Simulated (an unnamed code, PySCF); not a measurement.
# Bulk modulus B0 of rock-salt LiH: levels of theory against measurement

Reference value: 40.1 GPa (measured, 0 K value with the zero-point phonon effect removed; as tabulated in Mejia-Rodriguez and Trickey (2018), arXiv:1807.09216).

Problem. Which of these levels comes closest to the reference?
(A) CCSD (PySCF)
(B) LDA (unnamed code)
(C) MP2 (PySCF)
(D) PBE (unnamed code)

Solution. B, LDA (unnamed code)

| level (code) | value (GPa) | cell (Å³/atom) | error (%) |
|---|---|---|---|
| LDA (unnamed code) | 40.6 | 7.46 | +1.2 |
| PBE (unnamed code) | 36.3 | 8.04 | -9.5 |
| MP2 (PySCF) | 37.7 ± 1 | 8.06 | -6.0 |
| CCSD (PySCF) | 36.1 ± 1 | 8.19 | -10.0 |

Once the reference is moved by up to 1.7 % (a margin picked here for doubts on the reference and the settings) and values within 1.7 % count as equal, the nearest can be LDA (+1.2 %) or MP2 (-6.0 %). By the same margin the farthest can be CCSD (-10.0 %) or PBE (-9.5 %). Within 15 %: LDA, PBE, MP2, CCSD.

A ± on a computed value is a rough bar: the spread of its extrapolation, a floor set from checks against published values, or a statistical error. MP2 and CCSD here leave the Li 1s shell out of the correlation. The bars don't cover this, so their errors aren't those of the full levels. Each level is taken at its own relaxed cell. The unnamed code's density-functional and Hartree–Fock values are scalar-relativistic unless marked +SOC, with PAW data made under PBE.

Differences are worked out from the printed values.
